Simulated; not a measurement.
# PH− (doublet): wave-function methods side by side at distance P1–H2 = 2.687 Å, 6-31++G**

Aim: climb from Hartree-Fock through coupled cluster and multireference methods for PH− (doublet) at one geometry and basis, and see what each rung misses.

Program: an electronic-structure code, Gaussian basis. Level of theory: 6-31++G**, core rule «outside noble gas», up to 5 orbitals frozen. These are calculated values, not measurements.

Plan: UHF; CCSD(T) on ROHF; CCSD(T) on UHF; BCCD(T) on ROHF; CISD; CCSDT(Q) on ROHF; CCSDT(Q) on UHF; CASSCF and MRCISD+Q, 3 electrons in 3 orbitals; CASSCF and NEVPT2, 3 electrons in 3 orbitals; CASSCF and MRCISD+Q, 7 electrons in 5 orbitals; CASSCF and NEVPT2, 7 electrons in 5 orbitals; Full CI.

20 further runs of the same task are left out: 1 for a known fault of the program, 16 that didn't finish, 3 set aside as unsound or not needed.

## Step 1: The system

The geometry derives from a PBE0/def2-TZVPD stationary point (not a proven minimum). One bond is set to the value named and the two fragments are kept rigid.

2 atoms, charge -1, spin multiplicity 2.

Atoms are counted from 1 here; the program's logs count them from 0.

No contacts short enough for the rule that draws bonds.

In the tables R marks a restricted open-shell determinant and U an unrestricted one; 'pair' is the active space of 3 electrons in 3 orbitals; 'valence' is the active space of 7 electrons in 5 orbitals; energies count from the table's Hartree-Fock row.

## Step 2: UHF

The input, in.yaml:

```yaml
crystal:
  periodic: [false, false, false]
  atoms:
    - {symbol: P, position_ang: [0.000000, 0.000000, 0.000000]}
    - {symbol: H, position_ang: [0.000000, 0.000000, 2.687000]}
basis:
  gaussian: {orbitals: "6-31++G**"}
total_charge: -1
magnetization: {spin_polarized: true, initial_magnetization: 1}
hamiltonian: {xc: hf}
output: {orbitals: {seedname: orbitals}}
```

Launch:

```sh
$ dft run in.yaml --threads 1 --pin off --events-out ev --progress --plain --max-ram 2393MiB
```

Output:

```text
Functional definition: HF
  name "HF"
  cite "Fock, Z. Phys. 61, 126 (1930) doi:10.1007/BF01340294"
  parent pbe
  exchange = exact_x
  correlation = 0
251 factors; integrals over basis functions are off by at most 2.2e-4 eV
mean field evaluation 1: about -9281.4045 eV, gradient 1.1e1 eV
mean field evaluation 2: about -9281.4315 eV, gradient 1.1e1 eV
mean field evaluation 4: about -9283.1053 eV, gradient 1.5e0 eV
mean field evaluation 8: about -9283.1221 eV, gradient 3.4e-1 eV
mean field evaluation 16: about -9284.0226 eV, gradient 2.4e-4 eV
mean field evaluation 32: about -9284.0226 eV, gradient 3.3e-4 eV
mean field evaluation 64: about -9283.5099 eV, gradient 3.3e0 eV
mean field evaluation 96: about -9283.9867 eV, gradient 6.0e-1 eV
mean field evaluation 128: about -9279.5852 eV, gradient 9.8e0 eV
mean field evaluation 160: about -9283.1218 eV, gradient 3.4e-1 eV
mean field evaluation 192: about -9283.9779 eV, gradient 6.4e-1 eV
mean field evaluation 224: about -9283.2252 eV, gradient 6.0e-1 eV
mean field evaluation 256: about -9283.5067 eV, gradient 4.4e-1 eV
mean field evaluation 288: about -9263.3655 eV, gradient 2.0e1 eV
mean field evaluation 320: about -9283.2499 eV, gradient 2.9e0 eV
mean field -9284.02263916 eV, -341.1815390526 hartree, gradient 7.3e-6 eV, S^2 1.592783; 12 other end points of the search recorded, 0 dependent functions left out
reference -9284.02263916 eV, -341.1815390526 hartree; 9, 8 occupied and 20, 21 virtual orbitals, 251 factors
Total energy: -9284.02263916 eV, -341.1815390526 hartree
```

Run time: 0.48 s. Hardware: 1 thread of Arm Neoverse V2, shared host.

From the report: ⟨S²⟩ of the determinant 1.593 (pure doublet: 0.75). The determinant is far from a pure spin state, so its energy mixes those of several spin states (harmless only where they are near-degenerate, as at dissociation).

## Step 3: CCSD(T) on ROHF

The input, in.yaml:

```yaml
crystal:
  periodic: [false, false, false]
  atoms:
    - {symbol: P, position_ang: [0.000000, 0.000000, 0.000000]}
    - {symbol: H, position_ang: [0.000000, 0.000000, 2.687000]}
basis:
  gaussian: {orbitals: "6-31++G**"}
total_charge: -1
magnetization: {spin_polarized: false, initial_magnetization: 1}
correlation: {method: ccsd_t, electrons: outside_noble_gas}
output: {forces: true}
```

Same command.

Output, cut to the lines that bear on the results:

```text
Functional definition: HF
  name "HF"
  cite "Fock, Z. Phys. 61, 126 (1930) doi:10.1007/BF01340294"
  parent pbe
[...]
251 factors; integrals over basis functions are off by at most 2.2e-4 eV
[...]
mean field -9283.05770504 eV, -341.1460783778 hartree, gradient 2.6e-6 eV, S^2 0.750000; 10 other end points of the search recorded, 0 dependent functions left out
[...]
determinant -9283.05770504 eV, -341.1460783778 hartree, with singles and doubles -9286.71358247 eV, -341.2804293951 hartree
determinant -9282.12081886 eV, -341.1116484456 hartree, with singles and doubles -9284.95401398 eV, -341.2157664460 hartree
determinant -9282.12058290 eV, -341.1116397743 hartree, with singles and doubles -9285.02311695 eV, -341.2183059332 hartree
determinant -9282.05037383 eV, -341.1090596385 hartree, with singles and doubles -9285.28335203 eV, -341.2278693961 hartree
[...]
determinant -9280.57655089 eV, -341.0548976446 hartree, with singles and doubles -9283.77124033 eV, -341.1723003159 hartree
unrestricted determinant -9284.02263916 eV, -341.1815390526 hartree, S^2 1.5928
5 core orbitals not correlated: weight in the atoms' cores, before any rotation towards them, 1.000 or more for the frozen orbitals, at most 0.000 for the correlated occupied ones
reference -9283.05770504 eV, -341.1460783778 hartree; 4, 3 occupied and 20, 21 virtual orbitals, 251 factors
second order -2.62879350 eV of doubles, -0.05437376 eV of singles
cycle   1  -3.65515929 eV  change    7.2e-4 eV  update   6.0e-3
[...]
cycle  16  -3.66081731 eV  change    6.2e-7 eV  update   2.8e-7
perturbative correction -0.21352641 eV, -0.0078469508 hartree
[...]
Total energy: -9286.93204877 eV, -341.2884578836 hartree
Atom 0 at     0.000000     0.000000     0.000000 Å, force    -0.000000     0.000000     1.185525 eV/Å
Atom 1 at     0.000000     0.000000     2.687000 Å, force    -0.000000    -0.000000    -1.185525 eV/Å
Dipole moment:     0.000000     0.000000    -0.382769 e Å
```

Run time: 1.9 s. Hardware: 1 thread of Arm Neoverse V2, shared host.

From the report: correlation -3.8743 eV; T1 0.084; largest double amplitude 0.15.

## Step 4: CCSD(T) on UHF

in.yaml: that of step 3 with these lines changed.

```diff
@@ -8,3 +8,3 @@
 total_charge: -1
-magnetization: {spin_polarized: false, initial_magnetization: 1}
+magnetization: {spin_polarized: true, initial_magnetization: 1}
 correlation: {method: ccsd_t, electrons: outside_noble_gas}
```

The command is unchanged.

Output, cut to the lines that bear on the results:

```text
Functional definition: HF
  name "HF"
  cite "Fock, Z. Phys. 61, 126 (1930) doi:10.1007/BF01340294"
  parent pbe
[...]
251 factors; integrals over basis functions are off by at most 2.2e-4 eV
[...]
mean field -9284.02263916 eV, -341.1815390526 hartree, gradient 5.7e-6 eV, S^2 1.592783; 27 other end points of the search recorded, 0 dependent functions left out
determinant -9284.02263916 eV, -341.1815390526 hartree, with singles and doubles -9286.69208294 eV, -341.2796393021 hartree
determinant -9283.79834710 eV, -341.1732964713 hartree, with singles and doubles -9286.45722037 eV, -341.2710082619 hartree
determinant -9283.64664759 eV, -341.1677216173 hartree, with singles and doubles -9286.46175928 eV, -341.2711750638 hartree
determinant -9283.49161924 eV, -341.1620244306 hartree, with singles and doubles -9286.26421126 eV, -341.2639153080 hartree
[...]
determinant -9283.13184442 eV, -341.1488029498 hartree, with singles and doubles -9286.71061013 eV, -341.2803201637 hartree
5 core orbitals not correlated: weight in the atoms' cores, before any rotation towards them, 1.000 or more for the frozen orbitals, at most 0.000 for the correlated occupied ones
reference -9284.02263916 eV, -341.1815390526 hartree; 4, 3 occupied and 20, 21 virtual orbitals, 251 factors
second order -2.03577010 eV of doubles, -0.00000000 eV of singles
cycle   1  -2.73257036 eV  change    2.1e-6 eV  update   2.9e-6
[...]
cycle  11  -2.73257186 eV  change   -8.1e-8 eV  update   7.9e-8
perturbative correction -0.13494051 eV, -0.0049589722 hartree
[...]
Total energy: -9286.89015153 eV, -341.2869181885 hartree
Atom 0 at     0.000000     0.000000     0.000000 Å, force     0.000000     0.000000     1.253688 eV/Å
Atom 1 at     0.000000     0.000000     2.687000 Å, force     0.000000    -0.000000    -1.253688 eV/Å
Dipole moment:    -0.000000    -0.000000    -0.444329 e Å
```

Wall time 3 s (1 thread of Arm Neoverse V2, shared host).

From the report: ⟨S²⟩ of the determinant 1.593 (pure doublet: 0.75); correlation -2.8675 eV; T1 0.073; largest double amplitude 0.14. The determinant is far from a pure spin state, so its energy mixes those of several spin states (harmless only where they are near-degenerate, as at dissociation).

## Step 5: BCCD(T) on ROHF

The input, in.yaml:

```yaml
crystal:
  periodic: [false, false, false]
  atoms:
    - {symbol: P, position_ang: [0.000000, 0.000000, 0.000000]}
    - {symbol: H, position_ang: [0.000000, 0.000000, 2.687000]}
basis:
  gaussian: {orbitals: "6-31++G**"}
total_charge: -1
magnetization: {spin_polarized: false, initial_magnetization: 1}
correlation: {method: bccd_t, electrons: outside_noble_gas}
```

Same command.

Output, cut to the lines that bear on the results:

```text
Functional definition: HF
  name "HF"
  cite "Fock, Z. Phys. 61, 126 (1930) doi:10.1007/BF01340294"
  parent pbe
[...]
251 factors; integrals over basis functions are off by at most 2.2e-4 eV
[...]
mean field -9283.05770504 eV, -341.1460783778 hartree, gradient 2.6e-6 eV, S^2 0.750000; 10 other end points of the search recorded, 0 dependent functions left out
[...]
determinant -9283.05770504 eV, -341.1460783778 hartree, with singles and doubles -9286.71358247 eV, -341.2804293951 hartree
determinant -9282.12081886 eV, -341.1116484456 hartree, with singles and doubles -9284.95401398 eV, -341.2157664460 hartree
determinant -9282.12058290 eV, -341.1116397743 hartree, with singles and doubles -9285.02311695 eV, -341.2183059332 hartree
determinant -9282.05037383 eV, -341.1090596385 hartree, with singles and doubles -9285.28335203 eV, -341.2278693961 hartree
determinant -9282.05012706 eV, -341.1090505698 hartree, with singles and doubles -9285.22717136 eV, -341.2258047943 hartree
determinant -9280.57655089 eV, -341.0548976446 hartree, with singles and doubles -9283.77124033 eV, -341.1723003159 hartree
unrestricted determinant -9284.02263916 eV, -341.1815390526 hartree, S^2 1.5928
5 core orbitals not correlated: weight in the atoms' cores, before any rotation towards them, 1.000 or more for the frozen orbitals, at most 0.000 for the correlated occupied ones
reference -9283.05770504 eV, -341.1460783778 hartree; 4, 3 occupied and 20, 21 virtual orbitals, 251 factors
second order -2.62879350 eV of doubles, -0.05437376 eV of singles
cycle   1  -3.67391031 eV  change   -1.8e-2 eV  update   6.6e-2
[...]
cycle  18  -3.69177364 eV  change    9.4e-7 eV  update   3.7e-6
perturbative correction -0.16089115 eV, -0.0059126408 hartree
Total energy: -9286.91036983 eV, -341.2876611975 hartree
```

It took 1.8 s on 1 thread of Arm Neoverse V2, shared host.

From the report: correlation -3.8527 eV; largest double amplitude 0.13.

## Step 6: CISD

in.yaml: that of step 5 with these lines changed.

```diff
@@ -9,2 +9,2 @@
 magnetization: {spin_polarized: false, initial_magnetization: 1}
-correlation: {method: bccd_t, electrons: outside_noble_gas}
+correlation: {active_space: {ras: {orbitals: [3, 1, 20], electrons: 7, max_holes: 2, max_particles: 2}, fixed_orbitals: true}}
```

Same command.

Output:

```text
Functional definition: HF
  name "HF"
  cite "Fock, Z. Phys. 61, 126 (1930) doi:10.1007/BF01340294"
  parent pbe
  exchange = exact_x
  correlation = 0
251 factors; integrals over basis functions are off by at most 2.2e-4 eV
mean field evaluation 1: about -9281.1893 eV, gradient 1.6e1 eV
mean field evaluation 2: about -9281.2181 eV, gradient 1.5e1 eV
mean field evaluation 4: about -9283.0150 eV, gradient 1.5e0 eV
mean field evaluation 8: about -9283.0572 eV, gradient 1.7e-1 eV
mean field evaluation 16: about -9271.7941 eV, gradient 2.1e1 eV
mean field evaluation 32: about -9280.5766 eV, gradient 1.5e-6 eV
mean field evaluation 64: about -9280.5766 eV, gradient 4.0e-4 eV
mean field evaluation 96: about -9280.6702 eV, gradient 7.0e-1 eV
mean field evaluation 128: about -9282.1206 eV, gradient 7.0e-2 eV
mean field -9283.05770504 eV, -341.1460783778 hartree, gradient 2.6e-6 eV, S^2 0.750000; 9 other end points of the search recorded, 0 dependent functions left out
reference -9283.05770504 eV, -341.1460783778 hartree; 9, 8 occupied and 20, 21 virtual orbitals, 251 factors
state -9286.44599848 eV, -341.2705958650 hartree
Total energy: -9286.44599848 eV, -341.2705958650 hartree
```

Wall time 0.78 s (1 thread of Arm Neoverse V2, shared host).

From the report: 2,835 determinants.

## Step 7: CCSDT(Q) on ROHF

in.yaml: that of step 6 with these lines changed.

```diff
@@ -9,2 +9,2 @@
 magnetization: {spin_polarized: false, initial_magnetization: 1}
-correlation: {active_space: {ras: {orbitals: [3, 1, 20], electrons: 7, max_holes: 2, max_particles: 2}, fixed_orbitals: true}}
+correlation: {method: ccsdt_q, electrons: outside_noble_gas}
```

Same command.

Output, cut to the lines that bear on the results:

```text
Functional definition: HF
  name "HF"
  cite "Fock, Z. Phys. 61, 126 (1930) doi:10.1007/BF01340294"
  parent pbe
[...]
413 factors; integrals over basis functions are off by at most 1.5e-7 eV
[...]
mean field -9283.05770863 eV, -341.1460785095 hartree, gradient 2.7e-6 eV, S^2 0.750000; 10 other end points of the search recorded, 0 dependent functions left out
[...]
determinant -9283.05770863 eV, -341.1460785095 hartree, with singles and doubles -9286.71359604 eV, -341.2804298938 hartree
determinant -9282.12083718 eV, -341.1116491188 hartree, with singles and doubles -9284.95403624 eV, -341.2157672638 hartree
determinant -9282.12059901 eV, -341.1116403665 hartree, with singles and doubles -9285.02314839 eV, -341.2183070887 hartree
determinant -9282.05043108 eV, -341.1090617424 hartree, with singles and doubles -9285.28342195 eV, -341.2278719654 hartree
determinant -9282.05016147 eV, -341.1090518346 hartree, with singles and doubles -9285.22724444 eV, -341.2258074802 hartree
determinant -9280.57659416 eV, -341.0548992345 hartree, with singles and doubles -9283.77149647 eV, -341.1723097290 hartree
unrestricted determinant -9284.02265117 eV, -341.1815394940 hartree, S^2 1.5928
5 core orbitals not correlated: weight in the atoms' cores, before any rotation towards them, 1.000 or more for the frozen orbitals, at most 0.000 for the correlated occupied ones
reference -9283.05770863 eV, -341.1460785095 hartree; 4, 3 occupied and 20, 21 virtual orbitals, 413 factors
second order -2.62883200 eV of doubles, -0.05437392 eV of singles
cycle   1  -3.16031922 eV  change   -4.8e-1 eV  update   1.2e-1
[...]
cycle  31  -3.91632299 eV  change    4.0e-7 eV  update   2.0e-7
perturbative correction -0.01116212 eV, -0.0004102005 hartree
Total energy: -9286.98519374 eV, -341.2904109254 hartree
```

Run time: 5.5 s. Hardware: 1 thread of Arm Neoverse V2, shared host.

From the report: correlation -3.9275 eV; T1 0.086; largest double amplitude 0.18.

## Step 8: CCSDT(Q) on UHF

in.yaml: that of step 7 with these lines changed.

```diff
@@ -8,3 +8,3 @@
 total_charge: -1
-magnetization: {spin_polarized: false, initial_magnetization: 1}
+magnetization: {spin_polarized: true, initial_magnetization: 1}
 correlation: {method: ccsdt_q, electrons: outside_noble_gas}
```

Launched as before.

Output, cut to the lines that bear on the results:

```text
Functional definition: HF
  name "HF"
  cite "Fock, Z. Phys. 61, 126 (1930) doi:10.1007/BF01340294"
  parent pbe
[...]
413 factors; integrals over basis functions are off by at most 1.5e-7 eV
[...]
mean field -9284.02265117 eV, -341.1815394940 hartree, gradient 4.6e-6 eV, S^2 1.592784; 27 other end points of the search recorded, 0 dependent functions left out
determinant -9284.02265117 eV, -341.1815394940 hartree, with singles and doubles -9286.69209304 eV, -341.2796396733 hartree
determinant -9283.79839869 eV, -341.1732983675 hartree, with singles and doubles -9286.45728417 eV, -341.2710106065 hartree
determinant -9283.64666485 eV, -341.1677222514 hartree, with singles and doubles -9286.46176800 eV, -341.2711753842 hartree
determinant -9283.49168007 eV, -341.1620266657 hartree, with singles and doubles -9286.26427886 eV, -341.2639177922 hartree
[...]
determinant -9283.49168007 eV, -341.1620266657 hartree, with singles and doubles -9286.31185767 eV, -341.2656662813 hartree
determinant -9283.13184887 eV, -341.1488031133 hartree, with singles and doubles -9286.69806672 eV, -341.2798592018 hartree
determinant -9283.13184887 eV, -341.1488031133 hartree, with singles and doubles -9286.71062509 eV, -341.2803207136 hartree
5 core orbitals not correlated: weight in the atoms' cores, before any rotation towards them, 1.000 or more for the frozen orbitals, at most 0.000 for the correlated occupied ones
reference -9284.02265117 eV, -341.1815394940 hartree; 4, 3 occupied and 20, 21 virtual orbitals, 413 factors
second order -2.03579271 eV of doubles, -0.00000000 eV of singles
cycle   1  -2.38987898 eV  change   -3.5e-1 eV  update   6.4e-2
[...]
cycle  36  -2.95398565 eV  change   -2.2e-7 eV  update   1.3e-7
perturbative correction -0.01442702 eV, -0.0005301830 hartree
Total energy: -9286.99106384 eV, -341.2906266474 hartree
```

Wall time 6.5 s (1 thread of Arm Neoverse V2, shared host).

From the report: ⟨S²⟩ of the determinant 1.593 (pure doublet: 0.75); correlation -2.9684 eV; T1 0.105; largest double amplitude 0.22. The determinant is far from a pure spin state, so its energy mixes those of several spin states (harmless only where they are near-degenerate, as at dissociation).

## Step 9: CASSCF and MRCISD+Q, 3 electrons in 3 orbitals

The input, in.yaml:

```yaml
crystal:
  periodic: [false, false, false]
  atoms:
    - {symbol: P, position_ang: [0.000000, 0.000000, 0.000000]}
    - {symbol: H, position_ang: [0.000000, 0.000000, 2.687000]}
basis:
  gaussian: {orbitals: "6-31++G**"}
total_charge: -1
magnetization: {spin_polarized: false, initial_magnetization: 1}
correlation: {method: fic_mrcisd_q, electrons: outside_noble_gas, active_space: {window: {electrons: 3, orbitals: 3}}}
```

The command is unchanged.

Output, cut to the lines that bear on the results:

```text
Functional definition: HF
  name "HF"
  cite "Fock, Z. Phys. 61, 126 (1930) doi:10.1007/BF01340294"
  parent pbe
[...]
251 factors; integrals over basis functions are off by at most 2.2e-4 eV
[...]
mean field -9283.05770504 eV, -341.1460783778 hartree, gradient 2.6e-6 eV, S^2 0.750000; 9 other end points of the search recorded, 0 dependent functions left out
reference -9283.05770504 eV, -341.1460783778 hartree; 9, 8 occupied and 20, 21 virtual orbitals, 251 factors
state -9284.30803571 eV, -341.1920271822 hartree
contracted CI cycle   1: correlation 0.00000000 eV, 0.0000000000 hartree, residual 1.10e1 eV
contracted CI cycle   2: correlation -2.41530083 eV, -0.0887606683 hartree, residual 1.57e0 eV
contracted CI cycle   3: correlation -2.48145377 eV, -0.0911917440 hartree, residual 4.47e-1 eV
contracted CI cycle   4: correlation -2.48796710 eV, -0.0914311044 hartree, residual 1.89e-1 eV
contracted CI cycle   5: correlation -2.48931885 eV, -0.0914807803 hartree, residual 9.97e-2 eV
contracted CI cycle   6: correlation -2.48968561 eV, -0.0914942585 hartree, residual 6.49e-2 eV
contracted CI cycle   7: correlation -2.48983944 eV, -0.0914999116 hartree, residual 3.51e-2 eV
contracted CI cycle   8: correlation -2.48987588 eV, -0.0915012507 hartree, residual 1.17e-2 eV
contracted CI cycle   9: correlation -2.48987973 eV, -0.0915013923 hartree, residual 4.30e-3 eV
contracted CI cycle  10: correlation -2.48988025 eV, -0.0915014115 hartree, residual 1.51e-3 eV
contracted CI cycle  11: correlation -2.48988030 eV, -0.0915014133 hartree, residual 4.76e-4 eV
state -9284.30803571 eV, -341.1920271822 hartree; corrected -9286.96488042 eV, -341.2896644245 hartree
Total energy: -9286.96488042 eV, -341.2896644245 hartree
```

It took 0.81 s on 1 thread of Arm Neoverse V2, shared host.

From the report: 5 determinants; active occupations 1.69, 1.00, 0.31.

## Step 10: CASSCF and NEVPT2, 3 electrons in 3 orbitals

in.yaml: that of step 9 with these lines changed.

```diff
@@ -9,2 +9,2 @@
 magnetization: {spin_polarized: false, initial_magnetization: 1}
-correlation: {method: fic_mrcisd_q, electrons: outside_noble_gas, active_space: {window: {electrons: 3, orbitals: 3}}}
+correlation: {method: sc_nevpt2, electrons: outside_noble_gas, active_space: {window: {electrons: 3, orbitals: 3}}}
```

The command is unchanged.

Output, cut to the lines that bear on the results:

```text
Functional definition: HF
  name "HF"
  cite "Fock, Z. Phys. 61, 126 (1930) doi:10.1007/BF01340294"
  parent pbe
[...]
251 factors; integrals over basis functions are off by at most 2.2e-4 eV
[...]
mean field -9283.05770504 eV, -341.1460783778 hartree, gradient 2.6e-6 eV, S^2 0.750000; 9 other end points of the search recorded, 0 dependent functions left out
reference -9283.05770504 eV, -341.1460783778 hartree; 9, 8 occupied and 20, 21 virtual orbitals, 251 factors
state -9284.30803571 eV, -341.1920271822 hartree
state -9284.30803571 eV, -341.1920271822 hartree; corrected -9286.40848102 eV, -341.2692171237 hartree
Total energy: -9286.40848102 eV, -341.2692171237 hartree
```

Run time: 0.6 s. Hardware: 1 thread of Arm Neoverse V2, shared host.

From the report: 5 determinants; active occupations 1.69, 1.00, 0.31.

(Continued in part 2 of 2.)
